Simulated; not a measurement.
**Hydrogen chloride (HCl): up Jacob's ladder to CCSD(T)**

Aim: compute hydrogen chloride (HCl) with functionals from several rungs and with coupled cluster, and see how far each lands from CCSD(T) at the basis-set limit for the atomisation energy.

Method: functionals in def2-TZVPP, the program's frozen cores in correlated methods; program: unnamed code, Gaussian basis.

Levels to be run: LDA (SPW92), PBE-D4, revPBE-D4, BLYP-D4, r2SCAN-D4, B97M-V, PBE0-D4, B3LYP-D4, r2SCANh-D4, r2SCAN0-D4, HSE06-D4, BHLYP-D4, CAM-B3LYP-D4, LC-ωPBE, ωB97X-V, ωB97M-V, B2PLYP, PBE-QIDH; CCSD(T)/def2-SVP; CCSD(T)/def2-TZVPP; CCSD(T)/def2-QZVPP; extrapolation to the limit; RPA on PBE.

## (1) Structure used throughout

An earlier PBE0-D4 in a triple-zeta def2 set relaxation fixed the geometry.

SMILES `Cl`, 2 atoms, charge 0, spin multiplicity 1.

Atoms are counted from 1 here; the program's logs count them from 0.

Bond lengths: Cl1–H2 1.279 Å.

As a file:

```xyz
2
ClH
Cl    0.5460   -0.1785    0.2808
H    -0.5460    0.1785   -0.2808
```

## (2) LDA

This LDA is Slater exchange with PW92 correlation.

File in.yaml:

```yaml
crystal:
  periodic: [false, false, false]
  atoms:
    - {symbol: Cl, position_ang: [0.546044, -0.178533, 0.280779]}
    - {symbol: H, position_ang: [-0.546044, 0.178533, -0.280779]}
basis:
  gaussian: {orbitals: def2-TZVPP}
hamiltonian: {xc: lda}
output: {orbitals: {seedname: orbitals}}
```

The runs that follow: PBE-D4 (GGA); revPBE-D4 (GGA); BLYP-D4 (GGA); r2SCAN-D4 (meta-GGA); B97M-V (meta-GGA); PBE0-D4 (hybrid); B3LYP-D4 (hybrid); r2SCANh-D4 (hybrid); r2SCAN0-D4 (hybrid); HSE06-D4 (hybrid); BHLYP-D4 (hybrid); CAM-B3LYP-D4 (range-separated); LC-ωPBE-D4 (range-separated); ωB97X-V (range-separated); ωB97M-V (range-separated); B2PLYP (double hybrid); PBE-QIDH (double hybrid); CCSD(T) in def2-SVP; CCSD(T) in def2-TZVPP; CCSD(T) in def2-QZVPP; RPA on PBE orbitals.

Before running them: what should the planned runs give, taken together? Wanted: atomisation energy, CCSD(T)/CBS; farthest beyond LDA; mean size of error, GGA; mean size of error, meta-GGA; mean size of error, hybrid; mean size of error, range-separated; mean size of error, double hybrid; gap, smallest and largest; T1 diagnostic.

The runs gave:

| quantity | value |
| --- | --- |
| atomisation energy, CCSD(T)/CBS | 449.6 kJ/mol |
| functionals within 2.2 kJ/mol (0.5 %) | B97M-V, ωB97M-V |
| farthest beyond LDA | BHLYP-D4 (-22.6 kJ/mol) |
| mean size of error, GGA | 9.8 kJ/mol |
| mean size of error, meta-GGA | 3.2 kJ/mol |
| mean size of error, hybrid | 12.4 kJ/mol |
| mean size of error, range-separated | 8.6 kJ/mol |
| mean size of error, double hybrid | 11.3 kJ/mol |
| gap, smallest and largest | 7.09 eV (BLYP-D4), 15.02 eV (LC-ωPBE) |
| T1 diagnostic | 0.0059 |
| triples share of the correlation energy | 3.4 % |

LDA overbinds by 53.2 kJ/mol (12 %). PBE-D4 is off by -4.4 kJ/mol. Double hybrids carry the basis error of their MP2 part in triple zeta, and no dispersion term here, so their miss is partly the set-up's. By mean error the best rung here is meta-GGA (3.2 kJ/mol) and the worst beyond LDA is hybrid (12.4 kJ/mol). The mean of the hybrids holds BHLYP, with half exact exchange. Misses under about 2.2 kJ/mol are within the doubt on the reference itself, which lacks core-valence correlation, relativity and higher excitations. Hartree-Fock recovers 71 % of the binding; the rest is correlation. CCSD(T) in def2-SVP is off by -37.6 kJ/mol, worse than the median functional, from the basis alone. The gap grows from 7.1 to 15.0 eV across the functionals, mostly with the share of exact exchange. Against the measured enthalpy of formation, CCSD(T)/CBS is off by -3.9 kJ/mol and PBE-D4 by +0.6 kJ/mol. Left out at every level are anharmonicity, which would lower the calculated values a little, and the spin-orbit lowering of the Cl atoms, which would raise them by several kJ/mol an atom or more for Cl, Br and I; core-valence correlation, missing in the reference, would lower it.

**Sources of the measured values.**

From Active Thermochemical Tables 1.112, for the gas of ClH at 298.15 K: enthalpy of formation -92.173 ± 0.006 kJ/mol.

Cost: 22 of the runs behind this (inputs of 2 atoms) took 0.1 to 1.5 s of wall time each (median 0.3 s), on 2 threads (processor not recorded). For example: CCSD(T)/def2-SVP single point, 0.1 s; revPBE-D4/def2-TZVPP single point, 0.2 s; CCSD(T)/def2-TZVPP single point, 0.25 s; r2SCAN0-D4/def2-TZVPP single point, 0.55 s; B97M-V/def2-TZVPP single point, 0.7 s; PBE0-D4/def2-TZVP vibrational analysis, 1.5 s. This isn't a like-for-like benchmark. The program was a development build.
